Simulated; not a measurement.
# NH4+ (singlet): correlated methods under varied settings at distance N1–H4 = 2.296 Å, part 2 of 2

Gaussian basis; the settings change from run to run.

### Step 7. CCSD(T)/6-31G

Input file in.yaml:

```yaml
crystal:
  periodic: [false, false, false]
  atoms:
    - {symbol: N, position_ang: [0.040913, -0.040956, 0.041280]}
    - {symbol: H, position_ang: [0.631256, 0.551346, 0.631494]}
    - {symbol: H, position_ang: [-0.552008, -0.629202, 0.632964]}
    - {symbol: H, position_ang: [-1.280262, 1.281599, -1.291748]}
    - {symbol: H, position_ang: [0.632474, -0.634609, -0.546351]}
basis:
  gaussian: {orbitals: 6-31G, fitting: {mean_field: def2-universal-jkfit}}
total_charge: 1
magnetization: {spin_polarized: true, initial_magnetization: 0}
hamiltonian: {xc: {name: B3LYP}}
correlation: {method: ccsd_t, electrons: outside_noble_gas}
scf: {lower_state_search: off}
```

Started as:

```sh
dft run in.yaml --threads 1 --pin off --events-out ev --progress --plain --max-ram 2393MiB
```

Standard output:

```text
Functional definition: B3LYP
  name "B3LYP"
  cite "Stephens, Devlin, Chabalowski & Frisch, J. Phys. Chem. 98, 11623 (1994) doi:10.1021/j100096a001"
  cite "Becke, Phys. Rev. A 38, 3098 (1988) doi:10.1103/PhysRevA.38.3098"
  cite "Lee, Yang & Parr, Phys. Rev. B 37, 785 (1988) doi:10.1103/PhysRevB.37.785"
  cite "Vosko, Wilk & Nusair, Can. J. Phys. 58, 1200 (1980) doi:10.1139/p80-159"
  parameter a0 = 0.2
  parameter ax = 0.72
  parameter ac = 0.81
  exchange = (1 - a0 - ax)*slater_x + ax*b88_x + a0*exact_x
  correlation = (1 - ac)*vwn_rpa_c + ac*lyp_c
these checks for a lower state are left out or cut short: stability, starts, cluster_reference, orbital_swaps, neighbouring_geometries, increment
149 factors; integrals over basis functions are off by at most 1.7e-1 eV
mean field evaluation 1: about -1523.7231 eV, gradient 6.4e1 eV
mean field evaluation 2: about -1523.7234 eV, gradient 6.4e1 eV
mean field evaluation 4: about -1539.4256 eV, gradient 1.9e1 eV
mean field evaluation 8: about -1542.7455 eV, gradient 1.7e-1 eV
mean field evaluation 16: about -1542.7458 eV, gradient 4.6e-7 eV
mean field -1542.74578521 eV, -56.6948618957 hartree, gradient 4.6e-7 eV, S^2 0.000000; 0 other end points of the search recorded, 0 dependent functions left out
1 core orbitals not correlated: weight in the atoms' cores, before any rotation towards them, 1.000 or more for the frozen orbitals, at most 0.000 for the correlated occupied ones
reference -1531.48255680 eV, -56.2809458861 hartree; 4, 4 occupied and 12, 12 virtual orbitals, 149 factors
second order -4.47220509 eV of doubles, -0.21104417 eV of singles
cycle   1  -4.44308328 eV  change   -1.9e-1 eV  update   8.9e-2
cycle   2  -4.75567002 eV  change   -3.1e-1 eV  update   5.2e-2
cycle   3  -5.00295773 eV  change   -2.5e-1 eV  update   4.0e-2
cycle   4  -5.03915290 eV  change   -3.6e-2 eV  update   1.5e-2
cycle   5  -5.03942709 eV  change   -2.7e-4 eV  update   4.7e-3
cycle   6  -5.03656695 eV  change    2.9e-3 eV  update   9.8e-4
cycle   7  -5.03658644 eV  change   -1.9e-5 eV  update   3.2e-4
cycle   8  -5.03629192 eV  change    2.9e-4 eV  update   7.3e-5
cycle   9  -5.03631500 eV  change   -2.3e-5 eV  update   1.8e-5
cycle  10  -5.03631455 eV  change    4.4e-7 eV  update   4.3e-6
perturbative correction -0.17296718 eV, -0.0063564265 hartree
WARN: these amplitudes may be one of several solutions (largest doubles amplitude 0.36, level shift 2.45 eV)
Total energy: -1536.69183853 eV, -56.4723834588 hartree
Checks for a lower state left out: stability, starts, cluster_reference, orbital_swaps, neighbouring_geometries, increment
```

Run time: 0.39 s. Hardware: 1 thread of Arm Neoverse V2, shared host.

From the report: ⟨S²⟩ of the determinant 0.000 (pure singlet: 0.00); correlation -5.2093 eV; T1 0.033; largest double amplitude 0.36. The orbitals are Kohn-Sham ones, so correlation energy and T1 don't compare with those on Hartree-Fock orbitals. The report flags that the cluster equations may have other roots.

### Step 8. CASSCF(2,6)/def2-mTZVP

Input file in.yaml:

```yaml
crystal:
  periodic: [false, false, false]
  atoms:
    - {symbol: N, position_ang: [0.040913, -0.040956, 0.041280]}
    - {symbol: H, position_ang: [0.631256, 0.551346, 0.631494]}
    - {symbol: H, position_ang: [-0.552008, -0.629202, 0.632964]}
    - {symbol: H, position_ang: [-1.280262, 1.281599, -1.291748]}
    - {symbol: H, position_ang: [0.632474, -0.634609, -0.546351]}
basis:
  gaussian: {orbitals: def2-mTZVP}
total_charge: 1
correlation: {active_space: {window: {electrons: 2, orbitals: 6}, states: [{multiplicity: 1, weights: [0.5, 1, 0.5]}, {multiplicity: 3, weights: [1]}]}}
scf: {lower_state_search: full}
output: {forces: true}
```

The command is unchanged.

Standard output:

```text
Functional definition: HF
  name "HF"
  cite "Fock, Z. Phys. 61, 126 (1930) doi:10.1007/BF01340294"
  parent pbe
  exchange = exact_x
  correlation = 0
518 factors; integrals over basis functions are off by at most 1.8e-7 eV
mean field evaluation 1: about -1524.5521 eV, gradient 6.3e1 eV
mean field evaluation 2: about -1524.5518 eV, gradient 6.3e1 eV
mean field evaluation 4: about -1532.6586 eV, gradient 5.1e0 eV
mean field evaluation 8: about -1532.7563 eV, gradient 4.3e-2 eV
mean field -1532.75632662 eV, -56.3277560637 hartree, gradient 2.6e-6 eV, S^2 0.000000; 0 other end points of the search recorded, 0 dependent functions left out
reference -1532.75632662 eV, -56.3277560637 hartree; 5, 5 occupied and 26, 26 virtual orbitals, 518 factors
state -1534.68538286 eV, -56.3986475729 hartree
state -1529.56199312 eV, -56.2103664728 hartree
state -1522.83443239 eV, -55.9631331759 hartree
state -1533.58703736 eV, -56.3582841204 hartree
the calculation of the forces begins
WARN: the results are in doubt because the forces break the atoms' symmetry
Total energy: -1530.63631270 eV, -56.2498469892 hartree
Atom 0 at     0.040913    -0.040956     0.041280 Å, force     1.850487    -1.852416     1.865331 eV/Å
Atom 1 at     0.631256     0.551346     0.631494 Å, force    -0.462051     0.496428    -0.459334 eV/Å
Atom 2 at    -0.552008    -0.629202     0.632964 Å, force    -0.495939     0.462617    -0.459291 eV/Å
Atom 3 at    -1.280262     1.281599    -1.291748 Å, force    -0.435685     0.436139    -0.440179 eV/Å
Atom 4 at     0.632474    -0.634609    -0.546351 Å, force    -0.456813     0.457231    -0.506527 eV/Å
Dipole moment:    -0.327178     0.327520    -0.329669 e Å
In doubt: the forces break the atoms' symmetry
```

Run time: 1.9 s. Hardware: 1 thread of Arm Neoverse V2, shared host.

From the report: 36 determinants; active occupations (of the averaged states) 1.27, 0.55, 0.17, 0.02, 0.00, 0.00. Mind the lines of doubt at the end of the log.

### Step 9. CASSCF(8,7)/def2-SVP

in.yaml, as its differences from that of step 8:

```diff
@@ -9,6 +9,5 @@
 basis:
-  gaussian: {orbitals: def2-mTZVP}
+  gaussian: {orbitals: def2-SVP, point_charges: [{charge: 0.50, position_ang: [5.553, 0.780, -0.842]}]}
 total_charge: 1
-correlation: {active_space: {window: {electrons: 2, orbitals: 6}, states: [{multiplicity: 1, weights: [0.5, 1, 0.5]}, {multiplicity: 3, weights: [1]}]}}
-scf: {lower_state_search: full}
+correlation: {active_space: {window: {electrons: 8, orbitals: 7}}}
 output: {forces: true}
```

Launched as before.

Standard output:

```text
Functional definition: HF
  name "HF"
  cite "Fock, Z. Phys. 61, 126 (1930) doi:10.1007/BF01340294"
  parent pbe
  exchange = exact_x
  correlation = 0
353 factors; integrals over basis functions are off by at most 5.7e-4 eV
mean field evaluation 1: about -1522.6484 eV, gradient 5.6e1 eV
mean field evaluation 2: about -1522.6478 eV, gradient 5.6e1 eV
mean field evaluation 4: about -1529.9694 eV, gradient 3.8e0 eV
mean field evaluation 8: about -1530.0331 eV, gradient 3.4e-4 eV
mean field -1530.03312374 eV, -56.2276802036 hartree, gradient 8.9e-7 eV, S^2 0.000000; 0 other end points of the search recorded, 0 dependent functions left out
reference -1530.03312374 eV, -56.2276802036 hartree; 5, 5 occupied and 29, 29 virtual orbitals, 353 factors
state -1533.20298121 eV, -56.3441703171 hartree
the calculation of the forces begins
Total energy: -1533.20298121 eV, -56.3441703171 hartree
Atom 0 at     0.040913    -0.040956     0.041280 Å, force    -0.994291    -0.269645     0.270239 eV/Å
Atom 1 at     0.631256     0.551346     0.631494 Å, force     0.031039     1.031307     0.013950 eV/Å
Atom 2 at    -0.552008    -0.629202     0.632964 Å, force    -0.539367     0.496977    -0.500778 eV/Å
Atom 3 at    -1.280262     1.281599    -1.291748 Å, force     1.260977    -1.270528     1.280832 eV/Å
Atom 4 at     0.632474    -0.634609    -0.546351 Å, force     0.031037    -0.020235    -1.029820 eV/Å
Dipole moment:    -0.071888     0.033295    -0.033381 e Å
```

Run time: 2.1 s. Hardware: 1 thread of Arm Neoverse V2, shared host.

From the report: 1,225 determinants; active occupations 2.00, 1.98, 1.98, 1.72, 0.29, 0.02, 0.02.

### Step 10. BCCD on RHF/6-31++G**

in.yaml, as its differences from that of step 9:

```diff
@@ -9,5 +9,6 @@
 basis:
-  gaussian: {orbitals: def2-SVP, point_charges: [{charge: 0.50, position_ang: [5.553, 0.780, -0.842]}]}
+  gaussian: {orbitals: "6-31++G**"}
 total_charge: 1
-correlation: {active_space: {window: {electrons: 8, orbitals: 7}}}
-output: {forces: true}
+magnetization: {spin_polarized: false}
+correlation: {method: bccd, electrons: valence, diis_vectors: 4}
+scf: {lower_state_search: off}
```

Same command.

Standard output:

```text
Functional definition: HF
  name "HF"
  cite "Fock, Z. Phys. 61, 126 (1930) doi:10.1007/BF01340294"
  parent pbe
  exchange = exact_x
  correlation = 0
these checks for a lower state are left out or cut short: stability, starts, cluster_reference, orbital_swaps, neighbouring_geometries, increment
405 factors; integrals over basis functions are off by at most 3.6e-4 eV
mean field evaluation 1: about -1523.8930 eV, gradient 6.3e1 eV
mean field evaluation 2: about -1523.8922 eV, gradient 6.3e1 eV
mean field evaluation 4: about -1532.4322 eV, gradient 5.1e0 eV
mean field evaluation 8: about -1532.5265 eV, gradient 4.2e-2 eV
mean field -1532.52651362 eV, -56.3193105919 hartree, gradient 1.4e-6 eV, S^2 0.000000; 0 other end points of the search recorded, 0 dependent functions left out
1 core orbitals not correlated: weight in the atoms' cores, before any rotation towards them, 1.000 or more for the frozen orbitals, at most 0.000 for the correlated occupied ones
reference -1532.52651362 eV, -56.3193105919 hartree; 4, 4 occupied and 38, 38 virtual orbitals, 405 factors
second order -5.87964455 eV of doubles, -0.00000000 eV of singles
cycle   1  -5.99307013 eV  change   -1.1e-1 eV  update   1.2e-1
cycle   2  -6.24871066 eV  change   -2.6e-1 eV  update   7.1e-2
cycle   3  -6.50920816 eV  change   -2.6e-1 eV  update   4.7e-2
cycle   4  -6.51542987 eV  change   -6.2e-3 eV  update   1.4e-2
cycle   5  -6.50907864 eV  change    6.4e-3 eV  update   4.7e-3
cycle   6  -6.51316048 eV  change   -4.1e-3 eV  update   1.8e-3
cycle   7  -6.51047355 eV  change    2.7e-3 eV  update   3.5e-4
cycle   8  -6.51086316 eV  change   -3.9e-4 eV  update   1.3e-4
cycle   9  -6.51074272 eV  change    1.2e-4 eV  update   5.1e-5
cycle  10  -6.51073825 eV  change    4.5e-6 eV  update   1.7e-5
cycle  11  -6.51076936 eV  change   -3.1e-5 eV  update   5.1e-6
cycle  12  -6.51076042 eV  change    8.9e-6 eV  update   3.1e-6
Total energy: -1539.03727405 eV, -56.5585766244 hartree
Checks for a lower state left out: stability, starts, cluster_reference, orbital_swaps, neighbouring_geometries, increment
```

Wall time 0.33 s (1 thread of Arm Neoverse V2, shared host).

From the report: correlation -6.5108 eV; largest double amplitude 0.30.

### Step 11. All runs side by side

Where basis and cores are those of an earlier FCI/6-31G run (-1536.7071 eV), and the state is the same kind, the miss against it is given. † marks a result that the program doubts.

```
                                                    level         correlated  functions  energy (eV)  from FCI (meV)    time
                                         MP2 on RHF/6-31G                all         17   -1535.8135                  0.12 s
NEVPT4(SD)(2,4)/def2-mTZVP (excited root 1 of an average)                all         31   -1535.2252                  0.48 s
                                              CISDT/6-31G                all         17   -1536.3142                  0.45 s
                                       CASCI(4,7)/6-31G †                            17   -1533.2849          3422.2  0.09 s
                                  CCSDT(Q) on RHF/6-31G †  outside noble gas         17   -1536.7101            -3.0  0.36 s
                      CCSD(T)/6-31G (on B3LYP orbitals) †  outside noble gas         17   -1536.6918            15.2  0.39 s
        CASSCF(2,6)/def2-mTZVP (mean of several states) †                            31   -1530.6363                   1.9 s
             CASSCF(8,7)/def2-SVP (beside a point charge)                            34   -1533.2030                   2.1 s
                                    BCCD on RHF/6-31++G**            valence         43   -1539.0373                  0.33 s
```

### Step 12. Summary of results

This closing draws on all 2 parts.

```
quantity                                                value
    runs                                                    9
quickest                           CASCI(4,7)/6-31G †, 0.09 s
 slowest  CASSCF(8,7)/def2-SVP (beside a point charge), 2.1 s
```

What this shows: Total energies in different bases, with other cores or another treatment of relativity can't be set against each other. CASSCF(8,7)/def2-SVP (beside a point charge) took 23 times as long as CASCI(4,7)/6-31G †; the jobs differ in more than the method. Among the correlated runs with a miss given, it spans -3 to +15 meV. Hartree-Fock, CASSCF and CASCI lack dynamic correlation by design. Cores frozen from Kohn-Sham orbitals shift the total energy.
